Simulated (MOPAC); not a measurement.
Job for MOPAC: AM1 on CH4 (SMILES C).

```
AM1 1SCF PRECISE CHARGE=0 THREADS=1
CH4

C     -0.01987932 1     0.01484188 1    -0.13400056 1
H     -0.04396800 1     0.02985984 1    -1.22286511 1
H     -1.03698600 1    -0.05170507 1     0.25018779 1
H      0.55369735 1    -0.84723041 1     0.20406149 1
H      0.44769498 1     0.92846061 1     0.23092090 1
```

The log:

```
*******************************************************************************
 **                                                                           **
 **                              MOPAC v23.2.5                                **
 **                                                                           **
 *******************************************************************************
 ** MOPAC's Digital Object Identifier: https://doi.org/10.5281/zenodo.6511958 **
 **                                                                           **
 ** Please cite the open-source release paper for use of this MOPAC version:  **
 ** J. E. Moussa and J. J. P. Stewart (2026)                                  **
 ** MOPAC: An open-source semiempirical molecular orbital program             **
 ** J. Open Source Softw., 11(119), 8025, https://doi.org/10.21105/joss.08025 **
 *******************************************************************************

                              AM1 CALCULATION RESULTS

 *******************************************************************************
 *  AM1        - The AM1 Hamiltonian to be used
 *
 *
 *
 *                 CHARGE ON SYSTEM = 0
 *
 *
 *
 *  PRECISE    - TIGHTER CRITERIA TO BE USED
 *  1SCF       - DO 1 SCF AND THEN STOP
 *  THREADS=1  - MULTI-THREADING NOT USED
 *  T=         - A TIME OF 172800.0 SECONDS REQUESTED
 *  DUMP=N     - RESTART FILE WRITTEN EVERY 7200.0 SECONDS REQUESTED
 *******************************************************************************
AM1 1SCF PRECISE CHARGE=0 THREADS=1
 CH4

   ATOM   CHEMICAL          X               Y               Z
  NUMBER   SYMBOL      (ANGSTROMS)     (ANGSTROMS)     (ANGSTROMS)

     1       C         -0.01987932  *   0.01484188  *  -0.13400056  *
     2       H         -0.04396800  *   0.02985984  *  -1.22286511  *
     3       H         -1.03698600  *  -0.05170507  *   0.25018779  *
     4       H          0.55369735  *  -0.84723041  *   0.20406149  *
     5       H          0.44769498  *   0.92846061  *   0.23092090  *



          CARTESIAN COORDINATES

    NO.       ATOM           X           Y           Z

     1         C         -0.0199      0.0148     -0.1340
     2         H         -0.0440      0.0299     -1.2229
     3         H         -1.0370     -0.0517      0.2502
     4         H          0.5537     -0.8472      0.2041
     5         H          0.4477      0.9285      0.2309

  H: (AM1): M.J.S. DEWAR ET AL, J. AM. CHEM. SOC. 107 3902-3909 (1985)
  C: (AM1): M.J.S. DEWAR ET AL, J. AM. CHEM. SOC. 107 3902-3909 (1985)

           Empirical Formula: C H4  =     5 atoms



      MOLECULAR POINT GROUP   :   Td


      RHF CALCULATION, NO. OF DOUBLY OCCUPIED LEVELS = 4


 -------------------------------------------------------------------------------
 AM1 1SCF PRECISE CHARGE=0 THREADS=1
 CH4



     1SCF WAS SPECIFIED, SO BFGS WAS NOT USED
     SCF FIELD WAS ACHIEVED


                              AM1 CALCULATION
                                                       MOPAC v23.2.5 Linux




          FINAL HEAT OF FORMATION =         -7.87452 KCAL/MOL =     -32.94699 KJ/MOL


          COSMO AREA              =         54.86 SQUARE ANGSTROMS
          COSMO VOLUME            =         37.11 CUBIC ANGSTROMS

          IONIZATION POTENTIAL    =         13.422123 EV
          HOMO LUMO ENERGIES (EV) =        -13.422  4.746
          NO. OF FILLED LEVELS    =          4
          MOLECULAR WEIGHT        =         16.0426         POINT GROUP:  Td

          MOLECULAR DIMENSIONS (Angstroms)

            Atom       Atom       Distance
            H     5    H     3     1.77915
            H     4    H     2     1.77837
            H     3    H     4     1.25774


          SCF CALCULATIONS        =          1





   ATOM   CHEMICAL          X               Y               Z
  NUMBER   SYMBOL      (ANGSTROMS)     (ANGSTROMS)     (ANGSTROMS)

     1       C         -0.01987932  *   0.01484188  *  -0.13400056  *
     2       H         -0.04396800  *   0.02985984  *  -1.22286511  *
     3       H         -1.03698600  *  -0.05170507  *   0.25018779  *
     4       H          0.55369735  *  -0.84723041  *   0.20406149  *
     5       H          0.44769498  *   0.92846061  *   0.23092090  *

                             CARTESIAN COORDINATES

   1    C       -0.019879320     0.014841880    -0.134000560
   2    H       -0.043968000     0.029859840    -1.222865110
   3    H       -1.036986000    -0.051705070     0.250187790
   4    H        0.553697350    -0.847230410     0.204061490
   5    H        0.447694980     0.928460610     0.230920900


           Empirical Formula: C H4  =     5 atoms



      MOLECULAR POINT GROUP   :   Td


                  EIGENVALUES
 -29.32294 -13.42590 -13.42573 -13.42212   4.74568   4.74785   4.74790   5.37517


              NET ATOMIC CHARGES AND DIPOLE CONTRIBUTIONS

  ATOM NO.   TYPE          CHARGE      No. of ELECS.   s-Pop       p-Pop
    1          C          -0.262046        4.2620     1.21733     3.04472
    2          H           0.065392        0.9346     0.93461
    3          H           0.065553        0.9344     0.93445
    4          H           0.065549        0.9345     0.93445
    5          H           0.065552        0.9344     0.93445
 DIPOLE           X         Y         Z       TOTAL
 POINT-CHG.    -0.000     0.000     0.000     0.000
 HYBRID         0.000    -0.000    -0.001     0.001
 SUM           -0.000     0.000    -0.000     0.000


          ATOMIC ORBITAL ELECTRON POPULATIONS

     Atom    s        px        py        pz
    1  C   1.21733   1.01486   1.01487   1.01498
    2  H   0.93461
    3  H   0.93445
    4  H   0.93445
    5  H   0.93445

 **********************
 *                    *
 * JOB ENDED NORMALLY *
 *                    *
 **********************




 == MOPAC DONE ==
```

The run finished.

Cost: roughly 0.020 core-seconds.
